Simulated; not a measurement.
**SiHCl (triplet): PBE, r2SCAN, PBE0, B3LYP, wB97M-V, B2PLYP over vertical spin and charge gaps, cc-pVTZ**

Aim: run SiHCl (triplet) with these functionals over vertical spin and charge gaps, and hold them against the top wave-function level at the same points.

Method: cc-pVTZ, all electrons in the functionals, frozen cores in the correlation of double hybrids and RPA; program: unnamed code, Gaussian basis.

To be run: PBE, r2SCAN, PBE0, B3LYP, wB97M-V, B2PLYP, at charge 0, triplet; charge 0, singlet; charge 0, quintet; charge 1, doublet; charge 1, quartet.

14 further runs of the same task are left out: 8 for a known fault of the program, 6 set aside as unsound or not needed.

## 1. What is computed

The geometry is a PBE0/def2-TZVP stationary point (not a proven minimum).

3 atoms, charge 0, spin multiplicity 3.

Atoms are counted from 1 here; the program's logs count them from 0.

Bond lengths: Si1–Cl2 2.048 Å, Si1–H3 1.491 Å. Angles: Cl2–Si1–H3 115.5°.

Coordinates:

| atom | x (Å) | y (Å) | z (Å) |
| --- | --- | --- | --- |
| Si1 | 0.00000 | -0.09712 | 1.11058 |
| Cl2 | 0.00000 | 0.04277 | -0.93219 |
| H3 | 0.00000 | 1.20190 | 1.84316 |

No dispersion term is added; wB97M-V holds VV10 nonlocal correlation. B3LYP takes the VWN-RPA correlation.

The geometry shown and the zero of energy belong to the point charge 0, triplet. The yardstick, UCCSDT(Q), and other wave-function levels (R restricted, U unrestricted, valence and pair active spaces) come from earlier runs.

## 2. PBE, charge 0, triplet

Contents of in.yaml:

```yaml
crystal:
  periodic: [false, false, false]
  atoms:
    - {symbol: Si, position_ang: [0.000000, -0.097122, 1.110575]}
    - {symbol: Cl, position_ang: [0.000000, 0.042769, -0.932187]}
    - {symbol: H, position_ang: [0.000000, 1.201899, 1.843159]}
basis:
  gaussian: {orbitals: cc-pVTZ}
magnetization: {spin_polarized: true, initial_magnetization: 2}
hamiltonian: {xc: {name: PBE}}
output: {orbitals: {seedname: orbitals}}
```

Run with:

```bash
> dft run in.yaml --threads 1 --pin off --events-out ev --progress --plain --max-ram 2816MiB --backend cpu
```

The program printed, cut to the lines that bear on the results:

```text
Functional definition: PBE
  name "PBE"
  cite "Perdew, Burke & Ernzerhof, Phys. Rev. Lett. 77, 3865 (1996) doi:10.1103/PhysRevLett.77.3865"
  parent pbe
[...]
608 factors; their error is unknown
[...]
mean field -20406.50203889 eV, -749.9251179052 hartree, gradient 2.3e-5 eV, S^2 2.002559; 0 other end points of the search recorded, 0 dependent functions left out
reference -20406.50206970 eV, -749.9251190377 hartree; 17, 15 occupied and 65, 67 virtual orbitals, 608 factors
Total energy: -20406.50206970 eV, -749.9251190377 hartree
```

Run time: 1.2 s. Hardware: 1 thread of AMD EPYC 7R13, shared host.

From the report: ⟨S²⟩ of the determinant 2.003 (pure triplet: 2.00).

## 3. PBE, charge 0, singlet

Edit in.yaml of step 2 so:

```diff
@@ -8,3 +8,3 @@
   gaussian: {orbitals: cc-pVTZ}
-magnetization: {spin_polarized: true, initial_magnetization: 2}
+magnetization: {spin_polarized: true, initial_magnetization: 0}
 hamiltonian: {xc: {name: PBE}}
```

The command is unchanged.

The program printed, cut to the lines that bear on the results:

```text
Functional definition: PBE
  name "PBE"
  cite "Perdew, Burke & Ernzerhof, Phys. Rev. Lett. 77, 3865 (1996) doi:10.1103/PhysRevLett.77.3865"
  parent pbe
[...]
608 factors; their error is unknown
[...]
mean field -20407.46731897 eV, -749.9605912941 hartree, gradient 2.1e-6 eV, S^2 0.000000; 1 other end points of the search recorded, 0 dependent functions left out
reference -20407.46734654 eV, -749.9605923071 hartree; 16, 16 occupied and 66, 66 virtual orbitals, 608 factors
Total energy: -20407.46734654 eV, -749.9605923071 hartree
```

Wall time 2.8 s (1 thread of AMD EPYC 7R13, shared host).

From the report: ⟨S²⟩ of the determinant 0.000 (pure singlet: 0.00).

From charge 0, triplet: -93.1 kJ/mol.

## 4. PBE, charge 0, quintet

Edit in.yaml of step 3 so:

```diff
@@ -8,3 +8,3 @@
   gaussian: {orbitals: cc-pVTZ}
-magnetization: {spin_polarized: true, initial_magnetization: 0}
+magnetization: {spin_polarized: true, initial_magnetization: 4}
 hamiltonian: {xc: {name: PBE}}
```

Same command.

The program printed, cut to the lines that bear on the results:

```text
Functional definition: PBE
  name "PBE"
  cite "Perdew, Burke & Ernzerhof, Phys. Rev. Lett. 77, 3865 (1996) doi:10.1103/PhysRevLett.77.3865"
  parent pbe
[...]
608 factors; their error is unknown
[...]
mean field -20399.13751948 eV, -749.6544768088 hartree, gradient 6.4e-6 eV, S^2 6.002480; 8 other end points of the search recorded, 0 dependent functions left out
reference -20399.13755071 eV, -749.6544779565 hartree; 18, 14 occupied and 64, 68 virtual orbitals, 608 factors
Total energy: -20399.13755071 eV, -749.6544779565 hartree
```

Wall time 6 s (1 thread of AMD EPYC 7R13, shared host).

From the report: ⟨S²⟩ of the determinant 6.002 (pure quintet: 6.00).

From charge 0, triplet: +710.6 kJ/mol.

## 5. PBE, charge 1, doublet

Edit in.yaml of step 4 so:

```diff
@@ -8,3 +8,4 @@
   gaussian: {orbitals: cc-pVTZ}
-magnetization: {spin_polarized: true, initial_magnetization: 4}
+total_charge: 1
+magnetization: {spin_polarized: true, initial_magnetization: 1}
 hamiltonian: {xc: {name: PBE}}
```

The command is unchanged.

The program printed, cut to the lines that bear on the results:

```text
Functional definition: PBE
  name "PBE"
  cite "Perdew, Burke & Ernzerhof, Phys. Rev. Lett. 77, 3865 (1996) doi:10.1103/PhysRevLett.77.3865"
  parent pbe
[...]
608 factors; their error is unknown
[...]
mean field -20398.79273454 eV, -749.6418061959 hartree, gradient 4.6e-5 eV, S^2 0.753887; 0 other end points of the search recorded, 0 dependent functions left out
reference -20398.79276460 eV, -749.6418073005 hartree; 16, 15 occupied and 66, 67 virtual orbitals, 608 factors
Total energy: -20398.79276460 eV, -749.6418073005 hartree
```

Run time: 1.1 s. Hardware: 1 thread of AMD EPYC 7R13, shared host.

From the report: ⟨S²⟩ of the determinant 0.754 (pure doublet: 0.75).

From charge 0, triplet: +743.8 kJ/mol.

## 6. PBE, charge 1, quartet

Edit in.yaml of step 5 so:

```diff
@@ -9,3 +9,3 @@
 total_charge: 1
-magnetization: {spin_polarized: true, initial_magnetization: 1}
+magnetization: {spin_polarized: true, initial_magnetization: 3}
 hamiltonian: {xc: {name: PBE}}
```

Launched as before.

The program printed, cut to the lines that bear on the results:

```text
Functional definition: PBE
  name "PBE"
  cite "Perdew, Burke & Ernzerhof, Phys. Rev. Lett. 77, 3865 (1996) doi:10.1103/PhysRevLett.77.3865"
  parent pbe
[...]
608 factors; their error is unknown
[...]
mean field -20394.21124570 eV, -749.4734395866 hartree, gradient 9.1e-6 eV, S^2 3.753499; 7 other end points of the search recorded, 0 dependent functions left out
reference -20394.21127631 eV, -749.4734407115 hartree; 17, 14 occupied and 65, 68 virtual orbitals, 608 factors
Total energy: -20394.21127631 eV, -749.4734407115 hartree
```

It took 4.8 s on 1 thread of AMD EPYC 7R13, shared host.

From the report: ⟨S²⟩ of the determinant 3.753 (pure quartet: 3.75).

From charge 0, triplet: +1185.9 kJ/mol.

## 7. r2SCAN, charge 0, triplet

Edit in.yaml of step 6 so:

```diff
@@ -8,5 +8,3 @@
   gaussian: {orbitals: cc-pVTZ}
-total_charge: 1
-magnetization: {spin_polarized: true, initial_magnetization: 3}
-hamiltonian: {xc: {name: PBE}}
-output: {orbitals: {seedname: orbitals}}
+magnetization: {spin_polarized: true, initial_magnetization: 2}
+hamiltonian: {xc: {name: r2SCAN}}
```

Launched as before.

The program printed, cut to the lines that bear on the results:

```text
Functional definition: r2SCAN
  name "r2SCAN"
  cite "Furness, Kaplan, Ning, Perdew & Sun, J. Phys. Chem. Lett. 11, 8208 (2020) doi:10.1021/acs.jpclett.0c02405"
  cite "Furness, Kaplan, Ning, Perdew & Sun, J. Phys. Chem. Lett. 11, 9248 (2020) doi:10.1021/acs.jpclett.0c03077"
  parent r2scan
[...]
608 factors; their error is unknown
[...]
mean field -20414.25414176 eV, -750.2100024311 hartree, gradient 5.6e-5 eV, S^2 2.005038; 0 other end points of the search recorded, 0 dependent functions left out
reference -20414.25415178 eV, -750.2100027993 hartree; 17, 15 occupied and 65, 67 virtual orbitals, 608 factors
Total energy: -20414.25415178 eV, -750.2100027993 hartree
```

Wall time 2.5 s (1 thread of AMD EPYC 7R13, shared host).

From the report: ⟨S²⟩ of the determinant 2.005 (pure triplet: 2.00).

## 8. r2SCAN, charge 0, singlet

Edit in.yaml of step 7 so:

```diff
@@ -8,3 +8,3 @@
   gaussian: {orbitals: cc-pVTZ}
-magnetization: {spin_polarized: true, initial_magnetization: 2}
+magnetization: {spin_polarized: true, initial_magnetization: 0}
 hamiltonian: {xc: {name: r2SCAN}}
```

The command is unchanged.

The program printed, cut to the lines that bear on the results:

```text
Functional definition: r2SCAN
  name "r2SCAN"
  cite "Furness, Kaplan, Ning, Perdew & Sun, J. Phys. Chem. Lett. 11, 8208 (2020) doi:10.1021/acs.jpclett.0c02405"
  cite "Furness, Kaplan, Ning, Perdew & Sun, J. Phys. Chem. Lett. 11, 9248 (2020) doi:10.1021/acs.jpclett.0c03077"
  parent r2scan
[...]
608 factors; their error is unknown
[...]
mean field -20415.00779711 eV, -750.2376987544 hartree, gradient 1.8e-5 eV, S^2 0.264598; 4 other end points of the search recorded, 0 dependent functions left out
reference -20415.00780660 eV, -750.2376991032 hartree; 16, 16 occupied and 66, 66 virtual orbitals, 608 factors
Total energy: -20415.00780660 eV, -750.2376991032 hartree
```

Wall time 9 s (1 thread of AMD EPYC 7R13, shared host).

From the report: ⟨S²⟩ of the determinant 0.265 (pure singlet: 0.00).

From charge 0, triplet: -72.7 kJ/mol.

## 9. r2SCAN, charge 0, quintet

Edit in.yaml of step 8 so:

```diff
@@ -8,3 +8,4 @@
   gaussian: {orbitals: cc-pVTZ}
-magnetization: {spin_polarized: true, initial_magnetization: 0}
+magnetization: {spin_polarized: true, initial_magnetization: 4}
 hamiltonian: {xc: {name: r2SCAN}}
+output: {forces: true}
```

The command is unchanged.

The program printed:

```text
Functional definition: r2SCAN
  name "r2SCAN"
  cite "Furness, Kaplan, Ning, Perdew & Sun, J. Phys. Chem. Lett. 11, 8208 (2020) doi:10.1021/acs.jpclett.0c02405"
  cite "Furness, Kaplan, Ning, Perdew & Sun, J. Phys. Chem. Lett. 11, 9248 (2020) doi:10.1021/acs.jpclett.0c03077"
  parent r2scan
  parameter k0 = 0.174
  parameter k1 = 0.065
  parameter a1 = 4.9479
  exchange = r2scan_x(k0 = k0, k1 = k1, a1 = a1)
  correlation = r2scan_c
608 factors; their error is unknown
mean field evaluation 1: about -20404.3886 eV, gradient 1.6e1 eV
mean field evaluation 2: about -20394.9919 eV, gradient 3.7e1 eV
mean field evaluation 4: about -20406.6581 eV, gradient 3.7e0 eV
mean field evaluation 8: about -20406.7882 eV, gradient 1.8e-1 eV
mean field evaluation 16: about -20406.7573 eV, gradient 1.0e-3 eV
mean field evaluation 32: about -20405.4238 eV, gradient 8.4e0 eV
mean field evaluation 64: about -20406.7433 eV, gradient 6.8e-1 eV
mean field -20406.75733727 eV, -749.9344999477 hartree, gradient 4.6e-6 eV, S^2 6.005461; 8 other end points of the search recorded, 0 dependent functions left out
the calculation of the forces begins
reference -20406.75734723 eV, -749.9345003139 hartree; 18, 14 occupied and 64, 68 virtual orbitals, 608 factors
Total energy: -20406.75734723 eV, -749.9345003139 hartree
Atom 0 at     0.000000    -0.097122     1.110575 Å, force    -0.000000    -0.760441     5.634373 eV/Å
Atom 1 at     0.000000     0.042769    -0.932187 Å, force     0.000000     0.036460    -6.707674 eV/Å
Atom 2 at     0.000000     1.201899     1.843159 Å, force     0.000000     0.723981     1.073301 eV/Å
Dipole moment:     0.000000    -0.038601    -0.403951 e Å
```

Wall time 14 s (1 thread of AMD EPYC 7R13, shared host).

From the report: ⟨S²⟩ of the determinant 6.005 (pure quintet: 6.00).

From charge 0, triplet: +723.3 kJ/mol.

## 10. r2SCAN, charge 1, doublet

Edit in.yaml of step 9 so:

```diff
@@ -8,3 +8,4 @@
   gaussian: {orbitals: cc-pVTZ}
-magnetization: {spin_polarized: true, initial_magnetization: 4}
+total_charge: 1
+magnetization: {spin_polarized: true, initial_magnetization: 1}
 hamiltonian: {xc: {name: r2SCAN}}
```

Same command.

The program printed:

```text
Functional definition: r2SCAN
  name "r2SCAN"
  cite "Furness, Kaplan, Ning, Perdew & Sun, J. Phys. Chem. Lett. 11, 8208 (2020) doi:10.1021/acs.jpclett.0c02405"
  cite "Furness, Kaplan, Ning, Perdew & Sun, J. Phys. Chem. Lett. 11, 9248 (2020) doi:10.1021/acs.jpclett.0c03077"
  parent r2scan
  parameter k0 = 0.174
  parameter k1 = 0.065
  parameter a1 = 4.9479
  exchange = r2scan_x(k0 = k0, k1 = k1, a1 = a1)
  correlation = r2scan_c
608 factors; their error is unknown
mean field evaluation 1: about -20402.4787 eV, gradient 2.6e1 eV
mean field evaluation 2: about -20360.6937 eV, gradient 7.9e1 eV
mean field evaluation 4: about -20406.2179 eV, gradient 5.2e0 eV
mean field evaluation 8: about -20406.3440 eV, gradient 1.3e-1 eV
mean field evaluation 16: about -20406.3441 eV, gradient 5.8e-5 eV
mean field -20406.34411136 eV, -749.9193141757 hartree, gradient 6.1e-5 eV, S^2 0.757217; 0 other end points of the search recorded, 0 dependent functions left out
the calculation of the forces begins
reference -20406.34412149 eV, -749.9193145480 hartree; 16, 15 occupied and 66, 67 virtual orbitals, 608 factors
Total energy: -20406.34412149 eV, -749.9193145480 hartree
Atom 0 at     0.000000    -0.097122     1.110575 Å, force    -0.000000    -0.132914    -1.853591 eV/Å
Atom 1 at     0.000000     0.042769    -0.932187 Å, force     0.000000    -0.116829     1.713564 eV/Å
Atom 2 at     0.000000     1.201899     1.843159 Å, force     0.000000     0.249743     0.140027 eV/Å
Dipole moment:     0.000000     0.006615     0.847264 e Å
```

Run time: 2.9 s. Hardware: 1 thread of AMD EPYC 7R13, shared host.

From the report: ⟨S²⟩ of the determinant 0.757 (pure doublet: 0.75).

From charge 0, triplet: +763.2 kJ/mol.

## 11. r2SCAN, charge 1, quartet

Edit in.yaml of step 10 so:

```diff
@@ -9,3 +9,3 @@
 total_charge: 1
-magnetization: {spin_polarized: true, initial_magnetization: 1}
+magnetization: {spin_polarized: true, initial_magnetization: 3}
 hamiltonian: {xc: {name: r2SCAN}}
```

The command is unchanged.

The program printed:

```text
Functional definition: r2SCAN
  name "r2SCAN"
  cite "Furness, Kaplan, Ning, Perdew & Sun, J. Phys. Chem. Lett. 11, 8208 (2020) doi:10.1021/acs.jpclett.0c02405"
  cite "Furness, Kaplan, Ning, Perdew & Sun, J. Phys. Chem. Lett. 11, 9248 (2020) doi:10.1021/acs.jpclett.0c03077"
  parent r2scan
  parameter k0 = 0.174
  parameter k1 = 0.065
  parameter a1 = 4.9479
  exchange = r2scan_x(k0 = k0, k1 = k1, a1 = a1)
  correlation = r2scan_c
608 factors; their error is unknown
mean field evaluation 1: about -20400.6378 eV, gradient 1.5e1 eV
mean field evaluation 2: about -20400.7732 eV, gradient 1.4e1 eV
mean field evaluation 4: about -20401.8817 eV, gradient 2.4e0 eV
mean field evaluation 8: about -20401.9255 eV, gradient 7.6e-2 eV
mean field evaluation 16: about -20401.8955 eV, gradient 1.3e-4 eV
mean field evaluation 32: about -20401.8953 eV, gradient 1.0e-1 eV
mean field evaluation 64: about -20401.7091 eV, gradient 3.3e0 eV
mean field -20401.89548704 eV, -749.7558302473 hartree, gradient 7.9e-6 eV, S^2 3.757459; 7 other end points of the search recorded, 0 dependent functions left out
the calculation of the forces begins
reference -20401.89549739 eV, -749.7558306276 hartree; 17, 14 occupied and 65, 68 virtual orbitals, 608 factors
Total energy: -20401.89549739 eV, -749.7558306276 hartree
Atom 0 at     0.000000    -0.097122     1.110575 Å, force     0.000000    -1.369376     2.856425 eV/Å
Atom 1 at     0.000000     0.042769    -0.932187 Å, force    -0.000000     0.609311    -2.607722 eV/Å
Atom 2 at     0.000000     1.201899     1.843159 Å, force     0.000000     0.760064    -0.248702 eV/Å
Dipole moment:     0.000000     0.019495     0.170255 e Å
```

Wall time 14 s (1 thread of AMD EPYC 7R13, shared host).

From the report: ⟨S²⟩ of the determinant 3.757 (pure quartet: 3.75).

From charge 0, triplet: +1192.4 kJ/mol.

## 12. PBE0, charge 0, triplet

Edit in.yaml of step 11 so:

```diff
@@ -8,5 +8,4 @@
   gaussian: {orbitals: cc-pVTZ}
-total_charge: 1
-magnetization: {spin_polarized: true, initial_magnetization: 3}
-hamiltonian: {xc: {name: r2SCAN}}
-output: {forces: true}
+magnetization: {spin_polarized: true, initial_magnetization: 2}
+hamiltonian: {xc: {name: PBE0}}
+output: {orbitals: {seedname: orbitals}}
```

The command is unchanged.

The program printed, cut to the lines that bear on the results:

```text
Functional definition: PBE0
  name "PBE0"
  cite "Adamo & Barone, J. Chem. Phys. 110, 6158 (1999) doi:10.1063/1.478522"
  cite "Perdew, Burke & Ernzerhof, Phys. Rev. Lett. 77, 3865 (1996) doi:10.1103/PhysRevLett.77.3865"
  parent pbe
[...]
643 factors; their error is unknown
[...]
mean field -20408.29126775 eV, -749.9908708532 hartree, gradient 1.7e-5 eV, S^2 2.003297; 0 other end points of the search recorded, 0 dependent functions left out
reference -20408.29129097 eV, -749.9908717066 hartree; 17, 15 occupied and 65, 67 virtual orbitals, 643 factors
Total energy: -20408.29129097 eV, -749.9908717066 hartree
```

Run time: 1.6 s. Hardware: 1 thread of AMD EPYC 7R13, shared host.

From the report: ⟨S²⟩ of the determinant 2.003 (pure triplet: 2.00).

## 13. PBE0, charge 0, singlet

Edit in.yaml of step 12 so:

```diff
@@ -8,3 +8,3 @@
   gaussian: {orbitals: cc-pVTZ}
-magnetization: {spin_polarized: true, initial_magnetization: 2}
+magnetization: {spin_polarized: true, initial_magnetization: 0}
 hamiltonian: {xc: {name: PBE0}}
```

Launched as before.

The program printed, cut to the lines that bear on the results:

```text
Functional definition: PBE0
  name "PBE0"
  cite "Adamo & Barone, J. Chem. Phys. 110, 6158 (1999) doi:10.1063/1.478522"
  cite "Perdew, Burke & Ernzerhof, Phys. Rev. Lett. 77, 3865 (1996) doi:10.1103/PhysRevLett.77.3865"
  parent pbe
[...]
643 factors; their error is unknown
[...]
mean field -20409.19934825 eV, -750.0242421959 hartree, gradient 8.7e-6 eV, S^2 0.071101; 4 other end points of the search recorded, 0 dependent functions left out
reference -20409.19936921 eV, -750.0242429663 hartree; 16, 16 occupied and 66, 66 virtual orbitals, 643 factors
Total energy: -20409.19936921 eV, -750.0242429663 hartree
```

It took 6 s on 1 thread of AMD EPYC 7R13, shared host.

From the report: ⟨S²⟩ of the determinant 0.071 (pure singlet: 0.00).

From charge 0, triplet: -87.6 kJ/mol.

## 14. PBE0, charge 0, quintet

Edit in.yaml of step 13 so:

```diff
@@ -8,4 +8,4 @@
   gaussian: {orbitals: cc-pVTZ}
-magnetization: {spin_polarized: true, initial_magnetization: 0}
+magnetization: {spin_polarized: true, initial_magnetization: 4}
 hamiltonian: {xc: {name: PBE0}}
-output: {orbitals: {seedname: orbitals}}
+output: {forces: true, orbitals: {seedname: orbitals}}
```

Launched as before.

The program printed, cut to the lines that bear on the results:

```text
Functional definition: PBE0
  name "PBE0"
  cite "Adamo & Barone, J. Chem. Phys. 110, 6158 (1999) doi:10.1063/1.478522"
  cite "Perdew, Burke & Ernzerhof, Phys. Rev. Lett. 77, 3865 (1996) doi:10.1103/PhysRevLett.77.3865"
  parent pbe
[...]
643 factors; their error is unknown
[...]
mean field -20400.74109149 eV, -749.7134069934 hartree, gradient 5.5e-6 eV, S^2 6.004307; 3 other end points of the search recorded, 0 dependent functions left out
[...]
reference -20400.74111507 eV, -749.7134078598 hartree; 18, 14 occupied and 64, 68 virtual orbitals, 643 factors
Total energy: -20400.74111507 eV, -749.7134078598 hartree
Atom 0 at     0.000000    -0.097122     1.110575 Å, force    -0.000000    -0.521254     6.057002 eV/Å
Atom 1 at     0.000000     0.042769    -0.932187 Å, force    -0.000000     0.048898    -7.000360 eV/Å
Atom 2 at     0.000000     1.201899     1.843159 Å, force     0.000000     0.472357     0.943358 eV/Å
Dipole moment:     0.000000    -0.048099    -0.482622 e Å
```

Run time: 4.1 s. Hardware: 1 thread of AMD EPYC 7R13, shared host; peak memory 0.25 GiB.

From the report: ⟨S²⟩ of the determinant 6.004 (pure quintet: 6.00).

From charge 0, triplet: +728.5 kJ/mol.

## 15. PBE0, charge 1, doublet

Edit in.yaml of step 14 so:

```diff
@@ -8,3 +8,4 @@
   gaussian: {orbitals: cc-pVTZ}
-magnetization: {spin_polarized: true, initial_magnetization: 4}
+total_charge: 1
+magnetization: {spin_polarized: true, initial_magnetization: 1}
 hamiltonian: {xc: {name: PBE0}}
```

Launched as before.

The program printed, cut to the lines that bear on the results:

```text
Functional definition: PBE0
  name "PBE0"
  cite "Adamo & Barone, J. Chem. Phys. 110, 6158 (1999) doi:10.1063/1.478522"
  cite "Perdew, Burke & Ernzerhof, Phys. Rev. Lett. 77, 3865 (1996) doi:10.1103/PhysRevLett.77.3865"
  parent pbe
[...]
643 factors; their error is unknown
[...]
mean field -20400.44541148 eV, -749.7025409535 hartree, gradient 2.8e-5 eV, S^2 0.755647; 0 other end points of the search recorded, 0 dependent functions left out
[...]
reference -20400.44543401 eV, -749.7025417813 hartree; 16, 15 occupied and 66, 67 virtual orbitals, 643 factors
Total energy: -20400.44543401 eV, -749.7025417813 hartree
Atom 0 at     0.000000    -0.097122     1.110575 Å, force    -0.000000    -0.158982    -1.956487 eV/Å
Atom 1 at     0.000000     0.042769    -0.932187 Å, force    -0.000000    -0.122764     1.798192 eV/Å
Atom 2 at     0.000000     1.201899     1.843159 Å, force    -0.000000     0.281746     0.158295 eV/Å
Dipole moment:     0.000000     0.009761     0.871132 e Å
```

Wall time 1.6 s (1 thread of AMD EPYC 7R13, shared host).

From the report: ⟨S²⟩ of the determinant 0.756 (pure doublet: 0.75).

From charge 0, triplet: +757.0 kJ/mol.

## 16. PBE0, charge 1, quartet

Edit in.yaml of step 15 so:

```diff
@@ -9,3 +9,3 @@
 total_charge: 1
-magnetization: {spin_polarized: true, initial_magnetization: 1}
+magnetization: {spin_polarized: true, initial_magnetization: 3}
 hamiltonian: {xc: {name: PBE0}}
```

Same command.

The program printed, cut to the lines that bear on the results:

```text
Functional definition: PBE0
  name "PBE0"
  cite "Adamo & Barone, J. Chem. Phys. 110, 6158 (1999) doi:10.1063/1.478522"
  cite "Perdew, Burke & Ernzerhof, Phys. Rev. Lett. 77, 3865 (1996) doi:10.1103/PhysRevLett.77.3865"
  parent pbe
[...]
643 factors; their error is unknown
[...]
mean field -20395.93045002 eV, -749.5366191799 hartree, gradient 7.6e-6 eV, S^2 3.755442; 3 other end points of the search recorded, 0 dependent functions left out
[...]
reference -20395.93047286 eV, -749.5366200195 hartree; 17, 14 occupied and 65, 68 virtual orbitals, 643 factors
Total energy: -20395.93047286 eV, -749.5366200195 hartree
Atom 0 at     0.000000    -0.097122     1.110575 Å, force    -0.000000    -1.101797     3.296654 eV/Å
Atom 1 at     0.000000     0.042769    -0.932187 Å, force    -0.000000     0.581884    -2.997638 eV/Å
Atom 2 at     0.000000     1.201899     1.843159 Å, force     0.000000     0.519913    -0.299017 eV/Å
Dipole moment:     0.000000     0.017970     0.103022 e Å
```

It took 4.1 s on 1 thread of AMD EPYC 7R13, shared host; peak memory 0.25 GiB.

From the report: ⟨S²⟩ of the determinant 3.755 (pure quartet: 3.75).

From charge 0, triplet: +1192.6 kJ/mol.

[end of part 1 of 3]
